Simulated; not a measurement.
**BH₄ (doublet): PBE, r2SCAN, PBE0 over a scan of the distance B1–H4 along a hydrogen transfer, cc-pVDZ**

How well do these functionals follow the top wave-function level for BH₄ (doublet) over a scan of the distance B1–H4 along a hydrogen transfer?

Program: an electronic-structure code, Gaussian basis. Level of theory: cc-pVDZ, all electrons in the functionals. These are calculated values, not measurements.

To be run: PBE, r2SCAN, PBE0, at 1.110 Å; 1.194 Å; 1.266 Å; 1.339 Å; 1.412 Å; 1.485 Å; 1.558 Å; 1.631 Å; 1.704 Å.

4 further runs of the same task are left out: 4 for a known fault of the program.

**1. The system**

The geometry derives from fragments relaxed apart (PBE0/def2-TZVP) and kept rigid, so it is no stationary point. A hydrogen atom is moved between rigid fragments.

5 atoms, charge 0, spin multiplicity 2.

Atoms are counted from 1 here; the program's logs count them from 0.

Bond lengths: B1–H2 1.193 Å, B1–H3 1.193 Å, B1–H4 1.193 Å. Angles: H2–B1–H3 120.0°, H2–B1–H4 120.0°, H3–B1–H4 120.0°.

No dispersion term is added.

The geometry shown and the zero of energy belong to the point 1.194 Å. The yardstick, FCI, and other wave-function levels (R restricted, U unrestricted, valence and pair active spaces) come from earlier runs.

**2. PBE, 1.110 Å**

in.yaml reads:

```yaml
crystal:
  periodic: [false, false, false]
  atoms:
    - {symbol: B, position_ang: [-0.160638, 0.000000, 0.000000]}
    - {symbol: H, position_ang: [-0.757372, 1.033571, 0.000000]}
    - {symbol: H, position_ang: [-0.757372, -1.033571, 0.000000]}
    - {symbol: H, position_ang: [0.949362, 0.000000, 0.000000]}
    - {symbol: H, position_ang: [2.288362, 0.000000, 0.000000]}
basis:
  gaussian: {orbitals: cc-pVDZ}
magnetization: {spin_polarized: true, initial_magnetization: 1}
hamiltonian: {xc: {name: PBE}}
output: {orbitals: {seedname: orbitals}}
```

On the command line:

```
$ dft run in.yaml --threads 1 --pin off --events-out ev --progress --plain --max-ram 2816MiB --backend cpu
```

What it wrote:

```text
Functional definition: PBE
  name "PBE"
  cite "Perdew, Burke & Ernzerhof, Phys. Rev. Lett. 77, 3865 (1996) doi:10.1103/PhysRevLett.77.3865"
  parent pbe
  parameter kappa = 0.804
  parameter beta = 0.06672455060314922
  exchange = pbe_x(kappa = kappa, mu = beta*pi^2/3)
  correlation = pbe_c(beta = beta)
386 factors; their error is unknown
mean field evaluation 1: about -734.1538 eV, gradient 1.2e1 eV
mean field evaluation 2: about -734.4924 eV, gradient 1.0e1 eV
mean field evaluation 4: about -735.3643 eV, gradient 1.2e-1 eV
mean field evaluation 8: about -735.3486 eV, gradient 1.1e-2 eV
mean field -735.34855893 eV, -27.0235611034 hartree, gradient 6.0e-5 eV, S^2 0.751422; 0 other end points of the search recorded, 0 dependent functions left out
reference -735.34859149 eV, -27.0235623000 hartree; 5, 4 occupied and 29, 30 virtual orbitals, 386 factors
Total energy: -735.34859149 eV, -27.0235623000 hartree
```

Wall time 0.64 s (1 thread of AMD EPYC 7R13, shared host).

From the report: ⟨S²⟩ of the determinant 0.751 (pure doublet: 0.75).

**3. PBE, 1.194 Å**

in.yaml reads:

```yaml
crystal:
  periodic: [false, false, false]
  atoms:
    - {symbol: B, position_ang: [-0.166306, 0.000000, 0.000000]}
    - {symbol: H, position_ang: [-0.763040, 1.033571, 0.000000]}
    - {symbol: H, position_ang: [-0.763040, -1.033571, 0.000000]}
    - {symbol: H, position_ang: [1.027159, 0.000000, 0.000000]}
    - {symbol: H, position_ang: [2.282694, 0.000000, 0.000000]}
basis:
  gaussian: {orbitals: cc-pVDZ}
magnetization: {spin_polarized: true, initial_magnetization: 1}
hamiltonian: {xc: {name: PBE}}
output: {orbitals: {seedname: orbitals}}
```

Same command.

What it wrote, cut to the lines that bear on the results:

```text
Functional definition: PBE
  name "PBE"
  cite "Perdew, Burke & Ernzerhof, Phys. Rev. Lett. 77, 3865 (1996) doi:10.1103/PhysRevLett.77.3865"
  parent pbe
[...]
386 factors; their error is unknown
[...]
mean field -735.52195912 eV, -27.0299334429 hartree, gradient 4.9e-5 eV, S^2 0.752072; 0 other end points of the search recorded, 0 dependent functions left out
reference -735.52199161 eV, -27.0299346371 hartree; 5, 4 occupied and 29, 30 virtual orbitals, 386 factors
Total energy: -735.52199161 eV, -27.0299346371 hartree
```

Wall time 0.43 s (1 thread of AMD EPYC 7R13, shared host).

From the report: ⟨S²⟩ of the determinant 0.752 (pure doublet: 0.75).

**4. PBE, 1.266 Å**

in.yaml reads:

```yaml
crystal:
  periodic: [false, false, false]
  atoms:
    - {symbol: B, position_ang: [-0.171232, 0.000000, 0.000000]}
    - {symbol: H, position_ang: [-0.767965, 1.033571, 0.000000]}
    - {symbol: H, position_ang: [-0.767965, -1.033571, 0.000000]}
    - {symbol: H, position_ang: [1.094768, 0.000000, 0.000000]}
    - {symbol: H, position_ang: [2.277768, 0.000000, 0.000000]}
basis:
  gaussian: {orbitals: cc-pVDZ}
magnetization: {spin_polarized: true, initial_magnetization: 1}
hamiltonian: {xc: {name: PBE}}
output: {orbitals: {seedname: orbitals}}
```

Same command.

What it wrote, cut to the lines that bear on the results:

```text
Functional definition: PBE
  name "PBE"
  cite "Perdew, Burke & Ernzerhof, Phys. Rev. Lett. 77, 3865 (1996) doi:10.1103/PhysRevLett.77.3865"
  parent pbe
[...]
386 factors; their error is unknown
[...]
mean field -735.55827714 eV, -27.0312681057 hartree, gradient 4.7e-5 eV, S^2 0.752852; 3 other end points of the search recorded, 0 dependent functions left out
reference -735.55830960 eV, -27.0312692983 hartree; 5, 4 occupied and 29, 30 virtual orbitals, 386 factors
Total energy: -735.55830960 eV, -27.0312692983 hartree
```

It took 0.85 s on 1 thread of AMD EPYC 7R13, shared host.

From the report: ⟨S²⟩ of the determinant 0.753 (pure doublet: 0.75).

From 1.194 Å: -3.5 kJ/mol.

**5. PBE, 1.339 Å**

in.yaml reads:

```yaml
crystal:
  periodic: [false, false, false]
  atoms:
    - {symbol: B, position_ang: [-0.176189, 0.000000, 0.000000]}
    - {symbol: H, position_ang: [-0.772923, 1.033571, 0.000000]}
    - {symbol: H, position_ang: [-0.772922, -1.033571, 0.000000]}
    - {symbol: H, position_ang: [1.162811, 0.000000, 0.000000]}
    - {symbol: H, position_ang: [2.272811, 0.000000, 0.000000]}
basis:
  gaussian: {orbitals: cc-pVDZ}
magnetization: {spin_polarized: true, initial_magnetization: 1}
hamiltonian: {xc: {name: PBE}}
output: {orbitals: {seedname: orbitals}}
```

The command is unchanged.

What it wrote, cut to the lines that bear on the results:

```text
Functional definition: PBE
  name "PBE"
  cite "Perdew, Burke & Ernzerhof, Phys. Rev. Lett. 77, 3865 (1996) doi:10.1103/PhysRevLett.77.3865"
  parent pbe
[...]
386 factors; their error is unknown
[...]
mean field -735.54134233 eV, -27.0306457628 hartree, gradient 6.3e-5 eV, S^2 0.753771; 4 other end points of the search recorded, 0 dependent functions left out
reference -735.54137476 eV, -27.0306469546 hartree; 5, 4 occupied and 29, 30 virtual orbitals, 386 factors
Total energy: -735.54137476 eV, -27.0306469546 hartree
```

It took 1.1 s on 1 thread of AMD EPYC 7R13, shared host.

From the report: ⟨S²⟩ of the determinant 0.754 (pure doublet: 0.75).

From 1.194 Å: -1.9 kJ/mol.

**6. PBE, 1.412 Å**

in.yaml reads:

```yaml
crystal:
  periodic: [false, false, false]
  atoms:
    - {symbol: B, position_ang: [-0.181146, 0.000000, 0.000000]}
    - {symbol: H, position_ang: [-0.777880, 1.033571, 0.000000]}
    - {symbol: H, position_ang: [-0.777880, -1.033571, 0.000000]}
    - {symbol: H, position_ang: [1.230854, 0.000000, 0.000000]}
    - {symbol: H, position_ang: [2.267854, 0.000000, 0.000000]}
basis:
  gaussian: {orbitals: cc-pVDZ}
magnetization: {spin_polarized: true, initial_magnetization: 1}
hamiltonian: {xc: {name: PBE}}
output: {orbitals: {seedname: orbitals}}
```

Launched as before.

What it wrote, cut to the lines that bear on the results:

```text
Functional definition: PBE
  name "PBE"
  cite "Perdew, Burke & Ernzerhof, Phys. Rev. Lett. 77, 3865 (1996) doi:10.1103/PhysRevLett.77.3865"
  parent pbe
[...]
386 factors; their error is unknown
[...]
mean field -735.50835428 eV, -27.0294334745 hartree, gradient 2.3e-5 eV, S^2 0.754590; 4 other end points of the search recorded, 0 dependent functions left out
reference -735.50838666 eV, -27.0294346641 hartree; 5, 4 occupied and 29, 30 virtual orbitals, 386 factors
Total energy: -735.50838666 eV, -27.0294346641 hartree
```

Wall time 0.74 s (1 thread of AMD EPYC 7R13, shared host).

From the report: ⟨S²⟩ of the determinant 0.755 (pure doublet: 0.75).

From 1.194 Å: +1.3 kJ/mol.

**7. PBE, 1.485 Å**

in.yaml reads:

```yaml
crystal:
  periodic: [false, false, false]
  atoms:
    - {symbol: B, position_ang: [-0.186104, 0.000000, 0.000000]}
    - {symbol: H, position_ang: [-0.782837, 1.033571, 0.000000]}
    - {symbol: H, position_ang: [-0.782837, -1.033571, 0.000000]}
    - {symbol: H, position_ang: [1.298896, 0.000000, 0.000000]}
    - {symbol: H, position_ang: [2.262896, 0.000000, 0.000000]}
basis:
  gaussian: {orbitals: cc-pVDZ}
magnetization: {spin_polarized: true, initial_magnetization: 1}
hamiltonian: {xc: {name: PBE}}
output: {orbitals: {seedname: orbitals}}
```

Same command.

What it wrote, cut to the lines that bear on the results:

```text
Functional definition: PBE
  name "PBE"
  cite "Perdew, Burke & Ernzerhof, Phys. Rev. Lett. 77, 3865 (1996) doi:10.1103/PhysRevLett.77.3865"
  parent pbe
[...]
386 factors; their error is unknown
[...]
mean field -735.48137440 eV, -27.0284419820 hartree, gradient 2.6e-5 eV, S^2 0.754966; 4 other end points of the search recorded, 0 dependent functions left out
reference -735.48140656 eV, -27.0284431639 hartree; 5, 4 occupied and 29, 30 virtual orbitals, 386 factors
Total energy: -735.48140656 eV, -27.0284431639 hartree
```

It took 0.85 s on 1 thread of AMD EPYC 7R13, shared host.

From the report: ⟨S²⟩ of the determinant 0.755 (pure doublet: 0.75).

From 1.194 Å: +3.9 kJ/mol.

**8. PBE, 1.558 Å**

in.yaml reads:

```yaml
crystal:
  periodic: [false, false, false]
  atoms:
    - {symbol: B, position_ang: [-0.191061, 0.000000, 0.000000]}
    - {symbol: H, position_ang: [-0.787794, 1.033571, 0.000000]}
    - {symbol: H, position_ang: [-0.787794, -1.033571, 0.000000]}
    - {symbol: H, position_ang: [1.366939, 0.000000, 0.000000]}
    - {symbol: H, position_ang: [2.257939, 0.000000, 0.000000]}
basis:
  gaussian: {orbitals: cc-pVDZ}
magnetization: {spin_polarized: true, initial_magnetization: 1}
hamiltonian: {xc: {name: PBE}}
output: {orbitals: {seedname: orbitals}}
```

The command is unchanged.

What it wrote, cut to the lines that bear on the results:

```text
Functional definition: PBE
  name "PBE"
  cite "Perdew, Burke & Ernzerhof, Phys. Rev. Lett. 77, 3865 (1996) doi:10.1103/PhysRevLett.77.3865"
  parent pbe
[...]
386 factors; their error is unknown
[...]
mean field -735.46208894 eV, -27.0277332545 hartree, gradient 2.8e-5 eV, S^2 0.754704; 4 other end points of the search recorded, 0 dependent functions left out
reference -735.46212058 eV, -27.0277344173 hartree; 5, 4 occupied and 29, 30 virtual orbitals, 386 factors
Total energy: -735.46212058 eV, -27.0277344173 hartree
```

Wall time 1 s (1 thread of AMD EPYC 7R13, shared host).

From the report: ⟨S²⟩ of the determinant 0.755 (pure doublet: 0.75).

From 1.194 Å: +5.8 kJ/mol.

**9. PBE, 1.631 Å**

in.yaml reads:

```yaml
crystal:
  periodic: [false, false, false]
  atoms:
    - {symbol: B, position_ang: [-0.196018, 0.000000, 0.000000]}
    - {symbol: H, position_ang: [-0.792752, 1.033571, 0.000000]}
    - {symbol: H, position_ang: [-0.792752, -1.033571, 0.000000]}
    - {symbol: H, position_ang: [1.434982, 0.000000, 0.000000]}
    - {symbol: H, position_ang: [2.252982, 0.000000, 0.000000]}
basis:
  gaussian: {orbitals: cc-pVDZ}
magnetization: {spin_polarized: true, initial_magnetization: 1}
hamiltonian: {xc: {name: PBE}}
output: {orbitals: {seedname: orbitals}}
```

The command is unchanged.

What it wrote, cut to the lines that bear on the results:

```text
Functional definition: PBE
  name "PBE"
  cite "Perdew, Burke & Ernzerhof, Phys. Rev. Lett. 77, 3865 (1996) doi:10.1103/PhysRevLett.77.3865"
  parent pbe
[...]
386 factors; their error is unknown
[...]
mean field -735.42679363 eV, -27.0264361757 hartree, gradient 2.0e-5 eV, S^2 0.753963; 4 other end points of the search recorded, 0 dependent functions left out
reference -735.42682440 eV, -27.0264373064 hartree; 5, 4 occupied and 29, 30 virtual orbitals, 386 factors
Total energy: -735.42682440 eV, -27.0264373064 hartree
```

Run time: 0.88 s. Hardware: 1 thread of AMD EPYC 7R13, shared host.

From the report: ⟨S²⟩ of the determinant 0.754 (pure doublet: 0.75).

From 1.194 Å: +9.2 kJ/mol.

**10. PBE, 1.704 Å**

in.yaml reads:

```yaml
crystal:
  periodic: [false, false, false]
  atoms:
    - {symbol: B, position_ang: [-0.200976, 0.000000, 0.000000]}
    - {symbol: H, position_ang: [-0.797709, 1.033571, 0.000000]}
    - {symbol: H, position_ang: [-0.797709, -1.033571, 0.000000]}
    - {symbol: H, position_ang: [1.503024, 0.000000, 0.000000]}
    - {symbol: H, position_ang: [2.248024, 0.000000, 0.000000]}
basis:
  gaussian: {orbitals: cc-pVDZ}
magnetization: {spin_polarized: true, initial_magnetization: 1}
hamiltonian: {xc: {name: PBE}}
output: {orbitals: {seedname: orbitals}}
```

The command is unchanged.

What it wrote, cut to the lines that bear on the results:

```text
Functional definition: PBE
  name "PBE"
  cite "Perdew, Burke & Ernzerhof, Phys. Rev. Lett. 77, 3865 (1996) doi:10.1103/PhysRevLett.77.3865"
  parent pbe
[...]
386 factors; their error is unknown
[...]
mean field -735.32243009 eV, -27.0226008862 hartree, gradient 1.9e-5 eV, S^2 0.753112; 4 other end points of the search recorded, 0 dependent functions left out
reference -735.32245980 eV, -27.0226019781 hartree; 5, 4 occupied and 29, 30 virtual orbitals, 386 factors
Total energy: -735.32245980 eV, -27.0226019781 hartree
```

Wall time 0.91 s (1 thread of AMD EPYC 7R13, shared host).

From the report: ⟨S²⟩ of the determinant 0.753 (pure doublet: 0.75).

From 1.194 Å: +19.3 kJ/mol.

**11. r2SCAN, 1.110 Å**

in.yaml reads:

```yaml
crystal:
  periodic: [false, false, false]
  atoms:
    - {symbol: B, position_ang: [-0.160638, 0.000000, 0.000000]}
    - {symbol: H, position_ang: [-0.757372, 1.033571, 0.000000]}
    - {symbol: H, position_ang: [-0.757372, -1.033571, 0.000000]}
    - {symbol: H, position_ang: [0.949362, 0.000000, 0.000000]}
    - {symbol: H, position_ang: [2.288362, 0.000000, 0.000000]}
basis:
  gaussian: {orbitals: cc-pVDZ}
magnetization: {spin_polarized: true, initial_magnetization: 1}
hamiltonian: {xc: {name: r2SCAN}}
output: {forces: true}
```

Launched as before.

What it wrote:

```text
Functional definition: r2SCAN
  name "r2SCAN"
  cite "Furness, Kaplan, Ning, Perdew & Sun, J. Phys. Chem. Lett. 11, 8208 (2020) doi:10.1021/acs.jpclett.0c02405"
  cite "Furness, Kaplan, Ning, Perdew & Sun, J. Phys. Chem. Lett. 11, 9248 (2020) doi:10.1021/acs.jpclett.0c03077"
  parent r2scan
  parameter k0 = 0.174
  parameter k1 = 0.065
  parameter a1 = 4.9479
  exchange = r2scan_x(k0 = k0, k1 = k1, a1 = a1)
  correlation = r2scan_c
386 factors; their error is unknown
mean field evaluation 1: about -735.5871 eV, gradient 9.7e0 eV
mean field evaluation 2: about -736.0088 eV, gradient 7.1e0 eV
mean field evaluation 4: about -736.4199 eV, gradient 8.3e-2 eV
mean field evaluation 8: about -736.4049 eV, gradient 1.2e-3 eV
mean field -736.40487401 eV, -27.0623799669 hartree, gradient 5.2e-5 eV, S^2 0.752639; 0 other end points of the search recorded, 0 dependent functions left out
the calculation of the forces begins
reference -736.40488359 eV, -27.0623803187 hartree; 5, 4 occupied and 29, 30 virtual orbitals, 386 factors
Total energy: -736.40488359 eV, -27.0623803187 hartree
Atom 0 at    -0.160638     0.000000     0.000000 Å, force    -3.531846    -0.000000    -0.000000 eV/Å
Atom 1 at    -0.757372     1.033571     0.000000 Å, force    -0.112390     0.251217     0.000000 eV/Å
Atom 2 at    -0.757372    -1.033571     0.000000 Å, force    -0.112390    -0.251217     0.000000 eV/Å
Atom 3 at     0.949362     0.000000     0.000000 Å, force     3.119294     0.000000    -0.000000 eV/Å
Atom 4 at     2.288362     0.000000     0.000000 Å, force     0.637331     0.000000     0.000000 eV/Å
Dipole moment:    -0.120093     0.000000    -0.000000 e Å
```

Wall time 0.98 s (1 thread of AMD EPYC 7R13, shared host).

From the report: ⟨S²⟩ of the determinant 0.753 (pure doublet: 0.75).

**12. r2SCAN, 1.194 Å**

in.yaml reads:

```yaml
crystal:
  periodic: [false, false, false]
  atoms:
    - {symbol: B, position_ang: [-0.166306, 0.000000, 0.000000]}
    - {symbol: H, position_ang: [-0.763040, 1.033571, 0.000000]}
    - {symbol: H, position_ang: [-0.763040, -1.033571, 0.000000]}
    - {symbol: H, position_ang: [1.027159, 0.000000, 0.000000]}
    - {symbol: H, position_ang: [2.282694, 0.000000, 0.000000]}
basis:
  gaussian: {orbitals: cc-pVDZ}
magnetization: {spin_polarized: true, initial_magnetization: 1}
hamiltonian: {xc: {name: r2SCAN}}
output: {forces: true}
```

The command is unchanged.

What it wrote:

```text
Functional definition: r2SCAN
  name "r2SCAN"
  cite "Furness, Kaplan, Ning, Perdew & Sun, J. Phys. Chem. Lett. 11, 8208 (2020) doi:10.1021/acs.jpclett.0c02405"
  cite "Furness, Kaplan, Ning, Perdew & Sun, J. Phys. Chem. Lett. 11, 9248 (2020) doi:10.1021/acs.jpclett.0c03077"
  parent r2scan
  parameter k0 = 0.174
  parameter k1 = 0.065
  parameter a1 = 4.9479
  exchange = r2scan_x(k0 = k0, k1 = k1, a1 = a1)
  correlation = r2scan_c
386 factors; their error is unknown
mean field evaluation 1: about -735.8380 eV, gradient 9.0e0 eV
mean field evaluation 2: about -736.2201 eV, gradient 6.6e0 eV
mean field evaluation 4: about -736.5777 eV, gradient 1.1e-1 eV
mean field evaluation 8: about -736.5621 eV, gradient 1.1e-2 eV
mean field -736.56206429 eV, -27.0681566031 hartree, gradient 8.9e-5 eV, S^2 0.753849; 0 other end points of the search recorded, 0 dependent functions left out
the calculation of the forces begins
reference -736.56207382 eV, -27.0681569532 hartree; 5, 4 occupied and 29, 30 virtual orbitals, 386 factors
Total energy: -736.56207382 eV, -27.0681569532 hartree
Atom 0 at    -0.166306     0.000000     0.000000 Å, force    -1.318768     0.000000    -0.000000 eV/Å
Atom 1 at    -0.763040     1.033571     0.000000 Å, force    -0.071185     0.278894     0.000000 eV/Å
Atom 2 at    -0.763040    -1.033571     0.000000 Å, force    -0.071185    -0.278894     0.000000 eV/Å
Atom 3 at     1.027159     0.000000     0.000000 Å, force     0.850593    -0.000000    -0.000000 eV/Å
Atom 4 at     2.282694     0.000000     0.000000 Å, force     0.610545    -0.000000     0.000000 eV/Å
Dipole moment:    -0.149078    -0.000000    -0.000000 e Å
```

It took 1.1 s on 1 thread of AMD EPYC 7R13, shared host.

From the report: ⟨S²⟩ of the determinant 0.754 (pure doublet: 0.75).

**13. r2SCAN, 1.266 Å**

in.yaml reads:

```yaml
crystal:
  periodic: [false, false, false]
  atoms:
    - {symbol: B, position_ang: [-0.171232, 0.000000, 0.000000]}
    - {symbol: H, position_ang: [-0.767965, 1.033571, 0.000000]}
    - {symbol: H, position_ang: [-0.767965, -1.033571, 0.000000]}
    - {symbol: H, position_ang: [1.094768, 0.000000, 0.000000]}
    - {symbol: H, position_ang: [2.277768, 0.000000, 0.000000]}
basis:
  gaussian: {orbitals: cc-pVDZ}
magnetization: {spin_polarized: true, initial_magnetization: 1}
hamiltonian: {xc: {name: r2SCAN}}
output: {forces: true}
```

Same command.

What it wrote:

```text
Functional definition: r2SCAN
  name "r2SCAN"
  cite "Furness, Kaplan, Ning, Perdew & Sun, J. Phys. Chem. Lett. 11, 8208 (2020) doi:10.1021/acs.jpclett.0c02405"
  cite "Furness, Kaplan, Ning, Perdew & Sun, J. Phys. Chem. Lett. 11, 9248 (2020) doi:10.1021/acs.jpclett.0c03077"
  parent r2scan
  parameter k0 = 0.174
  parameter k1 = 0.065
  parameter a1 = 4.9479
  exchange = r2scan_x(k0 = k0, k1 = k1, a1 = a1)
  correlation = r2scan_c
386 factors; their error is unknown
mean field evaluation 1: about -735.9211 eV, gradient 8.5e0 eV
mean field evaluation 2: about -736.2817 eV, gradient 6.1e0 eV
mean field evaluation 4: about -736.5959 eV, gradient 1.4e-1 eV
mean field evaluation 8: about -736.5798 eV, gradient 1.3e-2 eV
mean field -736.57984962 eV, -27.0688102017 hartree, gradient 1.8e-5 eV, S^2 0.755330; 0 other end points of the search recorded, 0 dependent functions left out
the calculation of the forces begins
reference -736.57985912 eV, -27.0688105508 hartree; 5, 4 occupied and 29, 30 virtual orbitals, 386 factors
Total energy: -736.57985912 eV, -27.0688105508 hartree
Atom 0 at    -0.171232     0.000000     0.000000 Å, force    -0.212841    -0.000000    -0.000000 eV/Å
Atom 1 at    -0.767965     1.033571     0.000000 Å, force    -0.036127     0.303595     0.000000 eV/Å
Atom 2 at    -0.767965    -1.033571     0.000000 Å, force    -0.036127    -0.303595     0.000000 eV/Å
Atom 3 at     1.094768     0.000000     0.000000 Å, force    -0.237731     0.000000     0.000000 eV/Å
Atom 4 at     2.277768     0.000000     0.000000 Å, force     0.522826     0.000000    -0.000000 eV/Å
Dipole moment:    -0.169330     0.000000     0.000000 e Å
```

It took 1.1 s on 1 thread of AMD EPYC 7R13, shared host.

From the report: ⟨S²⟩ of the determinant 0.755 (pure doublet: 0.75).

From 1.194 Å: -1.7 kJ/mol.

**14. r2SCAN, 1.339 Å**

in.yaml reads:

```yaml
crystal:
  periodic: [false, false, false]
  atoms:
    - {symbol: B, position_ang: [-0.176189, 0.000000, 0.000000]}
    - {symbol: H, position_ang: [-0.772923, 1.033571, 0.000000]}
    - {symbol: H, position_ang: [-0.772922, -1.033571, 0.000000]}
    - {symbol: H, position_ang: [1.162811, 0.000000, 0.000000]}
    - {symbol: H, position_ang: [2.272811, 0.000000, 0.000000]}
basis:
  gaussian: {orbitals: cc-pVDZ}
magnetization: {spin_polarized: true, initial_magnetization: 1}
hamiltonian: {xc: {name: r2SCAN}}
```

Launched as before.

What it wrote, cut to the lines that bear on the results:

```text
Functional definition: r2SCAN
  name "r2SCAN"
  cite "Furness, Kaplan, Ning, Perdew & Sun, J. Phys. Chem. Lett. 11, 8208 (2020) doi:10.1021/acs.jpclett.0c02405"
  cite "Furness, Kaplan, Ning, Perdew & Sun, J. Phys. Chem. Lett. 11, 9248 (2020) doi:10.1021/acs.jpclett.0c03077"
  parent r2scan
[...]
386 factors; their error is unknown
[...]
mean field -736.54321943 eV, -27.0674640672 hartree, gradient 2.6e-5 eV, S^2 0.757199; 0 other end points of the search recorded, 0 dependent functions left out
reference -736.54322894 eV, -27.0674644167 hartree; 5, 4 occupied and 29, 30 virtual orbitals, 386 factors
Total energy: -736.54322894 eV, -27.0674644167 hartree
```

Wall time 1 s (1 thread of AMD EPYC 7R13, shared host).

From the report: ⟨S²⟩ of the determinant 0.757 (pure doublet: 0.75).

From 1.194 Å: +1.8 kJ/mol.

(Continued in part 2 of 3.)
